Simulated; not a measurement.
Ge:
```xyz
2
Lattice="0.0000 2.8808 2.8808 2.8808 0.0000 2.8808 2.8808 2.8808 0.0000" Properties=species:S:1:pos:R:3 pbc="T T T"
Ge     2.8808     2.8808     2.8808
Ge     4.3212     4.3212     4.3212
```

Relaxed with PBE. Special points in fractions of this cell's reciprocal vectors: Γ (0.000, 0.000, 0.000); X (0.500, 0.000, 0.500); U (0.625, 0.250, 0.625); K (0.375, 0.375, 0.750); L (0.500, 0.500, 0.500); W (0.500, 0.250, 0.750).

### Question
List the band energies nearest the Fermi level at these points for plane-wave PAW PBE.

### Answer
In eV from the Fermi level; about four levels below and three above (degenerate sets whole), none deeper than 8.9 eV; points with the same levels are listed once.

```csv
k,below,above
Γ,-0.45,0.01 0.01 0.01
X,-8.68 -8.68 -2.88 -2.88,0.83 0.83 9.07 9.07
U,-8.11 -4.05 -2.46,1.20 3.98 6.89
L,-7.35 -1.31 -1.31,0.03 3.72 3.72
W,-8.60 -8.60 -3.64 -3.64,4.11 4.11 4.69 4.69
```

Space group Fd-3m (diamond). The PBE relaxation kept the symmetry of its start. The measured gap is 0.79 eV (static lattice; measured zero-point renormalisation of 52 meV added back; as given in Anna Miglio, Véronique Brousseau-Couture, Emile Godbout et al., npj Computational Materials (2020), arXiv:2011.12765), which this level misses. The Fermi level of a semimetal is unsure by some 0.05 eV on such meshes. Scalar-relativistic: spin–orbit coupling is off unless named, which matters more the heavier the elements.

Potentials: the earlier of the program's two PAW sets.
